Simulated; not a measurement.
In PBE+D3(BJ) (plane waves, PAW), Au in the fcc (Cu type) structure (Fm-3m) relaxes to a = 4.102 Å. Au has 12 nearest neighbours from 2.90 Å (cuboctahedral).

Electronic character: metallic (no gap).

Measured, for comparison: a (Å) 4.062 [static lattice; 0 K; as given in Daniel Mejia-Rodriguez, S. B. Trickey, Physical review. B. (2018), arXiv:1807.09216] against 4.102. The calculation is for a static lattice.

Symmetry was held in the PBE+D3(BJ) relaxation. The pairwise dispersion correction was not fitted to metals. Scalar-relativistic: spin–orbit coupling is off unless named, which matters more the heavier the elements.

Potentials: the earlier of the program's two PAW sets.
